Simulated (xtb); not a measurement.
xtb input (GFN2-xTB):

```bash
xtb mol.xyz --gfn 2 --sp --chrg 1 --uhf 0
```
mol.xyz:
```
11

C      1.25811390    -0.39527654    -0.00165926
C      0.11989565     0.60015541    -0.00836938
N     -1.22240368    -0.12486235     0.00816391
H      2.20053556     0.15158906    -0.01375427
H      1.24981792    -1.01581769     0.89610031
H      1.24027555    -1.03872164    -0.88300628
H      0.11163414     1.22156711    -0.90196144
H      0.12113265     1.24436577     0.86896693
H     -1.30874728    -0.71355094     0.84090172
H     -1.31759220    -0.73478083    -0.80816955
H     -2.00828788     0.53011236     0.00394702
```

Output:

```
-----------------------------------------------------------
     |                   =====================                   |
     |                           x T B                           |
     |                   =====================                   |
     |                         S. Grimme                         |
     |          Mulliken Center for Theoretical Chemistry        |
     |                    University of Bonn                     |
      -----------------------------------------------------------

   xtb is free software: you can redistribute it and/or modify it under
   the terms of the GNU Lesser General Public License as published by
   the Free Software Foundation, either version 3 of the License, or
   (at your option) any later version.

   xtb is distributed in the hope that it will be useful,
   but WITHOUT ANY WARRANTY; without even the implied warranty of
   MERCHANTABILITY or FITNESS FOR A PARTICULAR PURPOSE.  See the
   GNU Lesser General Public License for more details.

   Cite this work as:
   * C. Bannwarth, E. Caldeweyher, S. Ehlert, A. Hansen, P. Pracht,
     J. Seibert, S. Spicher, S. Grimme, WIREs Comput. Mol. Sci., 2020, 11,
     e01493. DOI: 10.1002/wcms.1493

   for GFN2-xTB:
   * C. Bannwarth, S. Ehlert and S. Grimme., J. Chem. Theory Comput., 2019,
     15, 1652-1671. DOI: 10.1021/acs.jctc.8b01176
   for GFN1-xTB:
   * S. Grimme, C. Bannwarth, P. Shushkov, J. Chem. Theory Comput., 2017,
     13, 1989-2009. DOI: 10.1021/acs.jctc.7b00118
   for GFN0-xTB:
   * P. Pracht, E. Caldeweyher, S. Ehlert, S. Grimme, ChemRxiv, 2019, preprint.
     DOI: 10.26434/chemrxiv.8326202.v1
   for GFN-FF:
   * S. Spicher and S. Grimme, Angew. Chem. Int. Ed., 2020, 59, 15665-15673.
     DOI: 10.1002/anie.202004239

   for ALPB and GBSA implicit solvation:
   * S. Ehlert, M. Stahn, S. Spicher, S. Grimme, J. Chem. Theory Comput.,
     2021, 17, 4250-4261. DOI: 10.1021/acs.jctc.1c00471

   for ddCOSMO and CPCM-X implicit solvation:
   * M. Stahn, S. Ehlert, S. Grimme, J. Phys. Chem. A,
     2023, XX, XXXX-XXXX. DOI: 10.1021/acs.jpca.3c04382

   for DFT-D4:
   * E. Caldeweyher, C. Bannwarth and S. Grimme, J. Chem. Phys., 2017,
     147, 034112. DOI: 10.1063/1.4993215
   * E. Caldeweyher, S. Ehlert, A. Hansen, H. Neugebauer, S. Spicher,
     C. Bannwarth and S. Grimme, J. Chem. Phys., 2019, 150, 154122.
     DOI: 10.1063/1.5090222
   * E. Caldeweyher, J.-M. Mewes, S. Ehlert and S. Grimme, Phys. Chem. Chem. Phys.
     2020, 22, 8499-8512. DOI: 10.1039/D0CP00502A

   for sTDA-xTB:
   * S. Grimme and C. Bannwarth, J. Chem. Phys., 2016, 145, 054103.
     DOI: 10.1063/1.4959605

   in the mass-spec context:
   * V. Asgeirsson, C. Bauer and S. Grimme, Chem. Sci., 2017, 8, 4879.
[...]
         :::::::::::::::::::::::::::::::::::::::::::::::::::::
         ::                     SUMMARY                     ::
         :::::::::::::::::::::::::::::::::::::::::::::::::::::
         :: total energy             -10.837694869060 Eh    ::
         :: gradient norm              0.020190241184 Eh/a0 ::
         :: HOMO-LUMO gap              9.300297160952 eV    ::
         ::.................................................::
         :: SCC energy               -10.995005384421 Eh    ::
         :: -> isotropic ES            0.113255690906 Eh    ::
         :: -> anisotropic ES         -0.010927203053 Eh    ::
         :: -> anisotropic XC          0.009392754120 Eh    ::
         :: -> dispersion             -0.003035645174 Eh    ::
         :: repulsion energy           0.157310515361 Eh    ::
         :: add. restraining           0.000000000000 Eh    ::
         :: total charge               1.000000000000 e     ::
         :::::::::::::::::::::::::::::::::::::::::::::::::::::

           -------------------------------------------------
          |                Property Printout                |
           -------------------------------------------------

    * Orbital Energies and Occupations

         #    Occupation            Energy/Eh            Energy/eV
      -------------------------------------------------------------
         1        2.0000           -0.9012626             -24.5246
         2        2.0000           -0.8485112             -23.0892
         3        2.0000           -0.8111857             -22.0735
         4        2.0000           -0.8067475             -21.9527
         5        2.0000           -0.7756027             -21.1052
         6        2.0000           -0.7354768             -20.0133
         7        2.0000           -0.6941639             -18.8892
         8        2.0000           -0.6644874             -18.0816
         9        2.0000           -0.6364705             -17.3192
        10        2.0000           -0.6261216             -17.0376 (HOMO)
        11                         -0.2843420              -7.7373 (LUMO)
        12                         -0.1684330              -4.5833
        13                         -0.0981041              -2.6695
        14                         -0.0973163              -2.6481
        15                         -0.0688762              -1.8742
Note: The following floating-point exceptions are signalling: IEEE_UNDERFLOW_FLAG IEEE_DENORMAL
normal termination of xtb
        16                         -0.0092821              -0.2526
        17                          0.0015701               0.0427
        18                          0.0255523               0.6953
        19                          0.0649918               1.7685
        20                          0.1006293               2.7383
      -------------------------------------------------------------
                  HL-Gap            0.3417796 Eh            9.3003 eV
             Fermi-level           -0.4552318 Eh          -12.3875 eV

     #   Z          covCN         q      C6AA      α(0)
     1   6 C        3.751    -0.142    23.293     6.883
     2   6 C        3.726    -0.023    21.084     6.556
     3   7 N        3.480    -0.135    23.910     7.262
     4   1 H        0.925     0.107     1.722     2.052
     5   1 H        0.924     0.079     1.985     2.203
     6   1 H        0.924     0.079     1.985     2.203
     7   1 H        0.925     0.110     1.693     2.035
     8   1 H        0.925     0.110     1.693     2.035
     9   1 H        0.859     0.272     0.804     1.404
    10   1 H        0.859     0.272     0.804     1.404
    11   1 H        0.859     0.269     0.814     1.414

 Mol. C6AA /au·bohr⁶  :        561.580933
 Mol. C8AA /au·bohr⁸  :      11287.463753
 Mol. α(0) /au        :         35.451979

Wiberg/Mayer (AO) data.
largest (>0.10) Wiberg bond orders for each atom

 ---------------------------------------------------------------------------
     #   Z sym  total        # sym  WBO       # sym  WBO       # sym  WBO
 ---------------------------------------------------------------------------
     1   6 C    3.973 --     2 C    1.032     6 H    0.979     5 H    0.979
                             4 H    0.964
     2   6 C    3.883 --     1 C    1.032     8 H    0.967     7 H    0.967
                             3 N    0.907
     3   7 N    3.669 --    11 H    0.914    10 H    0.911     9 H    0.911
                             2 C    0.907
     4   1 H    0.989 --     1 C    0.964
     5   1 H    0.994 --     1 C    0.979
     6   1 H    0.994 --     1 C    0.979
     7   1 H    0.988 --     2 C    0.967
     8   1 H    0.988 --     2 C    0.967
     9   1 H    0.926 --     3 N    0.911
    10   1 H    0.926 --     3 N    0.911
    11   1 H    0.928 --     3 N    0.914
 ---------------------------------------------------------------------------

Topologies differ in total number of bonds
Writing topology from bond orders to xtbtopo.mol

molecular dipole:
                 x           y           z       tot (Debye)
 q only:       -1.532      -0.126       0.010
   full:       -1.802      -0.187       0.012       4.604
molecular quadrupole (traceless):
                xx          xy          yy          xz          yz          zz
 q only:        5.755       0.769      -2.434      -0.059      -0.016      -3.320
  q+dip:        5.139       0.757      -2.681      -0.051      -0.001      -2.458
   full:        5.664       0.879      -2.699      -0.058      -0.008      -2.965

           -------------------------------------------------
          | TOTAL ENERGY              -10.837694869060 Eh   |
          | GRADIENT NORM               0.020190241184 Eh/α |
          | HOMO-LUMO GAP               9.300297160952 eV   |
           -------------------------------------------------

------------------------------------------------------------------------
------------------------------------------------------------------------
 total:
 SCF:
```
